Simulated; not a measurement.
# SiH₄+ (doublet): correlated methods under varied settings at scale of all distances = 1.296

Aim: run SiH₄+ (doublet) at one geometry under a spread of methods and options, and see what each costs and gives.

Method: the settings change from run to run; program: unnamed code, Gaussian basis.

18 further runs of the same task are left out: 15 that didn't finish, 3 set aside as unsound or not needed.

### Step 1. What is computed

The geometry derives from a PBE0/def2-TZVP stationary point (not a proven minimum). All distances are scaled together.

5 atoms, charge 1, spin multiplicity 2.

Atoms are counted from 1 here; the program's logs count them from 0.

No contacts short enough for the rule that draws bonds.

Coordinates:

```xyz
5
H4Si
Si    0.0000    0.0000    0.0000
H    -0.0145    1.4138    1.4046
H    -0.0218   -1.4046    1.4136
H     0.0218    1.4046   -1.4136
H     0.0145   -1.4138   -1.4046
```

### Step 2. HF/STO-3G

Contents of in.yaml:

```yaml
crystal:
  periodic: [false, false, false]
  atoms:
    - {symbol: Si, position_ang: [0.000000, 0.000000, 0.000000]}
    - {symbol: H, position_ang: [-0.014471, 1.413753, 1.404578]}
    - {symbol: H, position_ang: [-0.021829, -1.404643, 1.413594]}
    - {symbol: H, position_ang: [0.021829, 1.404643, -1.413594]}
    - {symbol: H, position_ang: [0.014471, -1.413753, -1.404578]}
basis:
  gaussian: {orbitals: STO-3G}
total_charge: 1
magnetization: {spin_polarized: false, initial_magnetization: 1}
hamiltonian: {xc: hf}
output: {forces: true, orbitals: {seedname: orbitals}}
```

The run is started by

```
dft run in.yaml --threads 1 --pin off --events-out ev --progress --plain --max-ram 2393MiB
```

The log of the run:

```text
Functional definition: HF
  name "HF"
  cite "Fock, Z. Phys. 61, 126 (1930) doi:10.1007/BF01340294"
  parent pbe
  exchange = exact_x
  correlation = 0
145 factors; integrals over basis functions are off by at most 1.1e-5 eV
mean field evaluation 1: about -7815.4318 eV, gradient 1.1e1 eV
mean field evaluation 2: about -7815.4384 eV, gradient 1.1e1 eV
mean field evaluation 4: about -7816.1692 eV, gradient 7.3e-1 eV
mean field evaluation 8: about -7816.1733 eV, gradient 1.3e-5 eV
mean field evaluation 16: about -7816.1777 eV, gradient 6.0e-3 eV
mean field evaluation 32: about -7815.9376 eV, gradient 3.8e0 eV
mean field evaluation 64: about -7810.8942 eV, gradient 1.0e1 eV
mean field -7816.17408521 eV, -287.2390996385 hartree, gradient 1.2e-5 eV, S^2 0.750000; 2 other end points of the search recorded, 0 dependent functions left out
the calculation of the forces begins
reference -7816.17408521 eV, -287.2390996385 hartree; 9, 8 occupied and 4, 5 virtual orbitals, 145 factors
WARN: the results are in doubt because the forces break the atoms' symmetry
Total energy: -7816.17408521 eV, -287.2390996385 hartree
Atom 0 at     0.000000     0.000000     0.000000 Å, force     0.047177    -4.608963    -4.579051 eV/Å
Atom 1 at    -0.014471     1.413753     1.404578 Å, force     0.008053    -0.786786    -0.781680 eV/Å
Atom 2 at    -0.021829    -1.404643     1.413594 Å, force     0.050875     4.292680    -3.091403 eV/Å
Atom 3 at     0.021829     1.404643    -1.413594 Å, force    -0.063452    -3.063977     4.312133 eV/Å
Atom 4 at     0.014471    -1.413753    -1.404578 Å, force    -0.042653     4.167046     4.140002 eV/Å
Dipole moment:    -0.001476     0.144153     0.143218 e Å
In doubt: the forces break the atoms' symmetry
```

Run time: 0.09 s. Hardware: 1 thread of AMD EPYC 9R45, shared host.

The program marks this result as in doubt; its last lines say why.

### Step 3. HF/def2-SVP

in.yaml, as its differences from that of step 2:

```diff
@@ -9,5 +9,5 @@
 basis:
-  gaussian: {orbitals: STO-3G}
+  gaussian: {orbitals: def2-SVP}
 total_charge: 1
-magnetization: {spin_polarized: false, initial_magnetization: 1}
+magnetization: {spin_polarized: true, initial_magnetization: 1}
 hamiltonian: {xc: hf}
```

The command is unchanged.

The log of the run, shortened:

```text
Functional definition: HF
  name "HF"
  cite "Fock, Z. Phys. 61, 126 (1930) doi:10.1007/BF01340294"
  parent pbe
[...]
370 factors; integrals over basis functions are off by at most 1.8e-3 eV
[...]
mean field -7906.85211250 eV, -290.5714556775 hartree, gradient 2.0e-5 eV, S^2 1.029765; 0 other end points of the search recorded, 0 dependent functions left out
[...]
reference -7906.85211250 eV, -290.5714556775 hartree; 9, 8 occupied and 29, 30 virtual orbitals, 370 factors
Total energy: -7906.85211250 eV, -290.5714556775 hartree
Atom 0 at     0.000000     0.000000     0.000000 Å, force     0.000000     0.000000    -0.000000 eV/Å
Atom 1 at    -0.014471     1.413753     1.404578 Å, force     0.019732    -1.927773    -1.915262 eV/Å
Atom 2 at    -0.021829    -1.404643     1.413594 Å, force     0.029766     1.915354    -1.927559 eV/Å
Atom 3 at     0.021829     1.404643    -1.413594 Å, force    -0.029766    -1.915354     1.927559 eV/Å
Atom 4 at     0.014471    -1.413753    -1.404578 Å, force    -0.019732     1.927773     1.915262 eV/Å
Dipole moment:     0.000000     0.000000     0.000000 e Å
```

Run time: 0.18 s. Hardware: 1 thread of AMD EPYC 9R45, shared host.

From the report: ⟨S²⟩ of the determinant 1.030 (pure doublet: 0.75).

### Step 4. MRCISD+Q(1,3)/cc-pVDZ

in.yaml, as its differences from that of step 3:

```diff
@@ -9,6 +9,6 @@
 basis:
-  gaussian: {orbitals: def2-SVP}
+  gaussian: {orbitals: cc-pVDZ}
 total_charge: 1
-magnetization: {spin_polarized: true, initial_magnetization: 1}
-hamiltonian: {xc: hf}
-output: {forces: true, orbitals: {seedname: orbitals}}
+magnetization: {spin_polarized: false, initial_magnetization: 1}
+correlation: {method: fic_mrcisd_q, electrons: outside_noble_gas, active_space: {window: {electrons: 1, orbitals: 3}}}
+scf: {lower_state_search: off}
```

Same command.

The log of the run, shortened:

```text
Functional definition: HF
  name "HF"
  cite "Fock, Z. Phys. 61, 126 (1930) doi:10.1007/BF01340294"
  parent pbe
[...]
361 factors; integrals over basis functions are off by at most 1.7e-3 eV
[...]
mean field -7908.72556836 eV, -290.6403039106 hartree, gradient 4.8e-6 eV, S^2 0.750000; 0 other end points of the search recorded, 0 dependent functions left out
reference -7908.72556836 eV, -290.6403039106 hartree; 9, 8 occupied and 29, 30 virtual orbitals, 361 factors
state -7908.72556836 eV, -290.6403039106 hartree
contracted CI cycle   1: correlation 0.00000000 eV, 0.0000000000 hartree, residual 1.27e1 eV
contracted CI cycle   2: correlation -3.88953195 eV, -0.1429376628 hartree, residual 2.87e0 eV
contracted CI cycle   3: correlation -4.12487225 eV, -0.1515862593 hartree, residual 1.00e0 eV
contracted CI cycle   4: correlation -4.15365726 eV, -0.1526440888 hartree, residual 4.09e-1 eV
contracted CI cycle   5: correlation -4.15858402 eV, -0.1528251441 hartree, residual 1.80e-1 eV
contracted CI cycle   6: correlation -4.15949943 eV, -0.1528587845 hartree, residual 7.61e-2 eV
contracted CI cycle   7: correlation -4.15962034 eV, -0.1528632281 hartree, residual 2.27e-2 eV
contracted CI cycle   8: correlation -4.15963330 eV, -0.1528637044 hartree, residual 7.10e-3 eV
contracted CI cycle   9: correlation -4.15963439 eV, -0.1528637444 hartree, residual 1.89e-3 eV
contracted CI cycle  10: correlation -4.15963446 eV, -0.1528637470 hartree, residual 4.63e-4 eV
state -7908.72556836 eV, -290.6403039106 hartree; corrected -7913.53956718 eV, -290.8172151042 hartree
WARN: 2 active orbitals are nearly empty or full. The corrections depend on them more than the energy does, and are more stable in an active space without them
Total energy: -7913.53956718 eV, -290.8172151042 hartree
Checks for a lower state left out: stability, starts, cluster_reference, orbital_swaps, neighbouring_geometries, increment
```

It took 0.39 s on 1 thread of AMD EPYC 9R45, shared host.

From the report: 2 determinants; active occupations 1.00, 0.00, 0.00. 

### Step 5. CCSD on ROHF/6-31++G**

in.yaml, as its differences from that of step 4:

```diff
@@ -9,6 +9,6 @@
 basis:
-  gaussian: {orbitals: cc-pVDZ}
+  gaussian: {orbitals: "6-31++G**"}
 total_charge: 1
 magnetization: {spin_polarized: false, initial_magnetization: 1}
-correlation: {method: fic_mrcisd_q, electrons: outside_noble_gas, active_space: {window: {electrons: 1, orbitals: 3}}}
-scf: {lower_state_search: off}
+correlation: {method: ccsd, electrons: outside_noble_gas, diis_vectors: 2}
+output: {forces: true}
```

Launched as before.

The log of the run, shortened:

```text
Functional definition: HF
  name "HF"
  cite "Fock, Z. Phys. 61, 126 (1930) doi:10.1007/BF01340294"
  parent pbe
[...]
409 factors; integrals over basis functions are off by at most 1.7e-3 eV
[...]
mean field -7908.06471039 eV, -290.6160178280 hartree, gradient 1.5e-6 eV, S^2 0.750000; 6 other end points of the search recorded, 0 dependent functions left out
[...]
determinant -7908.06471039 eV, -290.6160178280 hartree, with singles and doubles -7912.39122186 eV, -290.7750141919 hartree
determinant -7905.28107693 eV, -290.5137211851 hartree, with singles and doubles -7910.73229411 eV, -290.7140497217 hartree
determinant -7904.89412383 eV, -290.4995009212 hartree, with singles and doubles -7910.11135982 eV, -290.6912308074 hartree
5 core orbitals not correlated: weight in the atoms' cores, before any rotation towards them, 1.000 or more for the frozen orbitals, at most 0.000 for the correlated occupied ones
reference -7908.06471039 eV, -290.6160178280 hartree; 4, 3 occupied and 38, 39 virtual orbitals, 409 factors
second order -2.95296093 eV of doubles, -0.18792975 eV of singles
cycle   1  -4.21366481 eV  change   -1.5e-1 eV  update   2.5e-2
[...]
cycle  14  -4.24302326 eV  change   -6.0e-8 eV  update   3.6e-7
WARN: the results are in doubt because among natural orbitals full CI differs from the method by -0.152 eV
[...]
Total energy: -7912.30773365 eV, -290.7719460567 hartree
Atom 0 at     0.000000     0.000000     0.000000 Å, force    -0.000000    -0.000000    -0.000000 eV/Å
Atom 1 at    -0.014471     1.413753     1.404578 Å, force     0.018039    -1.762353    -1.750916 eV/Å
Atom 2 at    -0.021829    -1.404643     1.413594 Å, force     0.027212     1.750997    -1.762155 eV/Å
Atom 3 at     0.021829     1.404643    -1.413594 Å, force    -0.027212    -1.750997     1.762155 eV/Å
Atom 4 at     0.014471    -1.413753    -1.404578 Å, force    -0.018039     1.762354     1.750916 eV/Å
Dipole moment:    -0.000000     0.000000     0.000000 e Å
In doubt: among natural orbitals full CI differs from the method by -0.152 eV
```

Wall time 1.4 s (1 thread of AMD EPYC 9R45, shared host).

From the report: correlation -4.2430 eV; T1 0.042; largest double amplitude 0.11. Mind the lines of doubt at the end of the log.

### Step 6. BCCD on UHF/6-31++G**

in.yaml, as its differences from that of step 5:

```diff
@@ -11,4 +11,5 @@
 total_charge: 1
-magnetization: {spin_polarized: false, initial_magnetization: 1}
-correlation: {method: ccsd, electrons: outside_noble_gas, diis_vectors: 2}
-output: {forces: true}
+magnetization: {spin_polarized: true, initial_magnetization: 1}
+correlation: {method: bccd, electrons: valence}
+accuracy: high
+scf: {lower_state_search: off}
```

Same command.

The log of the run, shortened:

```text
Functional definition: HF
  name "HF"
  cite "Fock, Z. Phys. 61, 126 (1930) doi:10.1007/BF01340294"
  parent pbe
[...]
928 factors; integrals over basis functions are off by at most 3.5e-9 eV
[...]
mean field -7908.78541080 eV, -290.6425030798 hartree, gradient 1.4e-8 eV, S^2 1.037409; 0 other end points of the search recorded, 0 dependent functions left out
5 core orbitals not correlated: weight in the atoms' cores, before any rotation towards them, 1.000 or more for the frozen orbitals, at most 0.000 for the correlated occupied ones
reference -7908.78541080 eV, -290.6425030798 hartree; 4, 3 occupied and 38, 39 virtual orbitals, 928 factors
second order -2.28291363 eV of doubles, -0.00000000 eV of singles
cycle   1  -2.87331643 eV  change   -5.9e-1 eV  update   9.8e-2
[...]
cycle  24  -3.53567223 eV  change  -2.9e-10 eV  update  6.6e-10
Total energy: -7912.32108303 eV, -290.7724366375 hartree
Checks for a lower state left out: stability, starts, cluster_reference, orbital_swaps, neighbouring_geometries, increment
```

It took 1.4 s on 1 thread of AMD EPYC 9R45, shared host.

From the report: ⟨S²⟩ of the determinant 1.037 (pure doublet: 0.75); correlation -3.5357 eV; largest double amplitude 0.12.

### Step 7. MRCISD+Q(3,3)/6-31G

in.yaml, as its differences from that of step 6:

```diff
@@ -9,7 +9,5 @@
 basis:
-  gaussian: {orbitals: "6-31++G**"}
+  gaussian: {orbitals: 6-31G}
 total_charge: 1
-magnetization: {spin_polarized: true, initial_magnetization: 1}
-correlation: {method: bccd, electrons: valence}
-accuracy: high
-scf: {lower_state_search: off}
+magnetization: {spin_polarized: false, initial_magnetization: 1}
+correlation: {method: fic_mrcisd_q, electrons: all, active_space: {window: {electrons: 3, orbitals: 3}, states: [{multiplicity: 2, weights: [0.5, 0.5]}], root: 0}}
```

Same command.

The log of the run, shortened:

```text
Functional definition: HF
  name "HF"
  cite "Fock, Z. Phys. 61, 126 (1930) doi:10.1007/BF01340294"
  parent pbe
[...]
459 factors; integrals over basis functions are off by at most 4.1e-8 eV
[...]
mean field -7907.33153359 eV, -290.5890740775 hartree, gradient 1.6e-6 eV, S^2 0.750000; 2 other end points of the search recorded, 0 dependent functions left out
reference -7907.33153359 eV, -290.5890740775 hartree; 9, 8 occupied and 12, 13 virtual orbitals, 459 factors
state -7908.20852566 eV, -290.6213029416 hartree
state -7905.94990191 eV, -290.5383000500 hartree
contracted CI cycle   1: correlation 0.00000000 eV, 0.0000000000 hartree, residual 9.44e0 eV
contracted CI cycle   2: correlation -2.15472557 eV, -0.0791847042 hartree, residual 3.25e0 eV
contracted CI cycle   3: correlation -2.45877210 eV, -0.0903582082 hartree, residual 1.36e0 eV
contracted CI cycle   4: correlation -2.51264120 eV, -0.0923378609 hartree, residual 5.41e-1 eV
[...]
contracted CI cycle   6: correlation -3.12249963 eV, -0.1147497451 hartree, residual 1.69e-1 eV
contracted CI cycle   7: correlation -3.12317538 eV, -0.1147745784 hartree, residual 5.50e-2 eV
contracted CI cycle   8: correlation -3.12326313 eV, -0.1147778031 hartree, residual 2.22e-2 eV
contracted CI cycle   9: correlation -3.12327437 eV, -0.1147782162 hartree, residual 8.14e-3 eV
contracted CI cycle  10: correlation -3.12327603 eV, -0.1147782772 hartree, residual 2.94e-3 eV
contracted CI cycle  11: correlation -3.12327627 eV, -0.1147782860 hartree, residual 1.20e-3 eV
state -7906.16808466 eV, -290.5463181180 hartree; corrected -7910.00117785 eV, -290.6871816947 hartree
state -7907.05158646 eV, -290.5787862103 hartree; corrected -7911.13815033 eV, -290.7289646626 hartree
state -7906.16808466 eV, -290.5463181180 hartree; corrected -7910.00117785 eV, -290.6871816947 hartree
WARN: the results are in doubt because another end's mean lies 0.469 eV lower, and its corrected mean 0.560 eV higher
Total energy: -7911.13815033 eV, -290.7289646626 hartree
In doubt: another end's mean lies 0.469 eV lower, and its corrected mean 0.560 eV higher
```

It took 1.3 s on 1 thread of AMD EPYC 9R45, shared host.

From the report: 4 determinants; active occupations (of the averaged states) 1.82, 0.68, 0.50. Mind the lines of doubt at the end of the log.

### Step 8. HF/6-31G

in.yaml, as its differences from that of step 7:

```diff
@@ -11,3 +11,5 @@
 total_charge: 1
-magnetization: {spin_polarized: false, initial_magnetization: 1}
-correlation: {method: fic_mrcisd_q, electrons: all, active_space: {window: {electrons: 3, orbitals: 3}, states: [{multiplicity: 2, weights: [0.5, 0.5]}], root: 0}}
+magnetization: {spin_polarized: true, initial_magnetization: 1}
+hamiltonian: {xc: hf}
+accuracy: high
+output: {forces: true, orbitals: {seedname: orbitals}}
```

Same command.

The log of the run, shortened:

```text
Functional definition: HF
  name "HF"
  cite "Fock, Z. Phys. 61, 126 (1930) doi:10.1007/BF01340294"
  parent pbe
[...]
467 factors; integrals over basis functions are off by at most 4.0e-9 eV
[...]
mean field -7908.17376374 eV, -290.6200254646 hartree, gradient 4.2e-8 eV, S^2 1.086022; 0 other end points of the search recorded, 0 dependent functions left out
[...]
reference -7908.17376374 eV, -290.6200254646 hartree; 9, 8 occupied and 12, 13 virtual orbitals, 467 factors
Total energy: -7908.17376374 eV, -290.6200254646 hartree
Atom 0 at     0.000000     0.000000     0.000000 Å, force    -0.000000     0.000000     0.000000 eV/Å
Atom 1 at    -0.014471     1.413753     1.404578 Å, force     0.016950    -1.655912    -1.645165 eV/Å
Atom 2 at    -0.021829    -1.404643     1.413594 Å, force     0.025568     1.645242    -1.655726 eV/Å
Atom 3 at     0.021829     1.404643    -1.413594 Å, force    -0.025568    -1.645242     1.655726 eV/Å
Atom 4 at     0.014471    -1.413753    -1.404578 Å, force    -0.016950     1.655912     1.645165 eV/Å
Dipole moment:    -0.000000     0.000000     0.000000 e Å
```

Run time: 0.24 s. Hardware: 1 thread of AMD EPYC 9R45, shared host.

From the report: ⟨S²⟩ of the determinant 1.086 (pure doublet: 0.75).

### Step 9. MRCISD+Q(3,6)/6-31G

in.yaml, as its differences from that of step 8:

```diff
@@ -9,7 +9,5 @@
 basis:
-  gaussian: {orbitals: 6-31G}
+  gaussian: {orbitals: 6-31G, point_charges: [{charge: 0.50, position_ang: [3.864, 0.229, 0.886]}]}
 total_charge: 1
-magnetization: {spin_polarized: true, initial_magnetization: 1}
-hamiltonian: {xc: hf}
-accuracy: high
-output: {forces: true, orbitals: {seedname: orbitals}}
+magnetization: {spin_polarized: false, initial_magnetization: 1}
+correlation: {method: fic_mrcisd_q, electrons: all, active_space: {window: {electrons: 3, orbitals: 6}}}
```

Same command.

The log of the run, shortened:

```text
Functional definition: HF
  name "HF"
  cite "Fock, Z. Phys. 61, 126 (1930) doi:10.1007/BF01340294"
  parent pbe
[...]
268 factors; integrals over basis functions are off by at most 1.7e-4 eV
[...]
mean field -7905.54069538 eV, -290.5232619873 hartree, gradient 9.5e-6 eV, S^2 0.750000; 4 other end points of the search recorded, 0 dependent functions left out
reference -7905.54069538 eV, -290.5232619873 hartree; 9, 8 occupied and 12, 13 virtual orbitals, 268 factors
state -7906.78930538 eV, -290.5691475586 hartree
contracted CI cycle   1: correlation 0.00000000 eV, 0.0000000000 hartree, residual 9.22e0 eV
contracted CI cycle   2: correlation -2.12200380 eV, -0.0779822013 hartree, residual 2.93e0 eV
contracted CI cycle   3: correlation -2.33047969 eV, -0.0856435488 hartree, residual 1.07e0 eV
contracted CI cycle   4: correlation -2.35822958 eV, -0.0866633386 hartree, residual 4.93e-1 eV
[...]
contracted CI cycle   4: correlation -2.35971243 eV, -0.0867178323 hartree, residual 4.82e-1 eV
contracted CI cycle   5: correlation -2.36682442 eV, -0.0869791932 hartree, residual 2.75e-1 eV
contracted CI cycle   6: correlation -2.36866118 eV, -0.0870466927 hartree, residual 1.21e-1 eV
contracted CI cycle   7: correlation -2.36899295 eV, -0.0870588851 hartree, residual 4.22e-2 eV
contracted CI cycle   8: correlation -2.36902569 eV, -0.0870600882 hartree, residual 1.21e-2 eV
contracted CI cycle   9: correlation -2.36902818 eV, -0.0870601800 hartree, residual 3.34e-3 eV
contracted CI cycle  10: correlation -2.36902840 eV, -0.0870601880 hartree, residual 1.17e-3 eV
state -7906.78816587 eV, -290.5691056822 hartree; corrected -7909.44859252 eV, -290.6668745583 hartree
state -7906.78816587 eV, -290.5691056822 hartree; corrected -7909.44859252 eV, -290.6668745583 hartree
WARN: the results are in doubt because another end's mean lies 0.001 eV lower, and its corrected mean 0.000 eV higher
Total energy: -7909.44859252 eV, -290.6668745583 hartree
In doubt: another end's mean lies 0.001 eV lower, and its corrected mean 0.000 eV higher
```

It took 1.3 s on 1 thread of AMD EPYC 9R45, shared host.

From the report: 90 determinants; active occupations 1.88, 1.01, 0.06, 0.05, 0.00, 0.00. The program marks this result as in doubt; its last lines say why.

(Continued in part 2 of 2.)
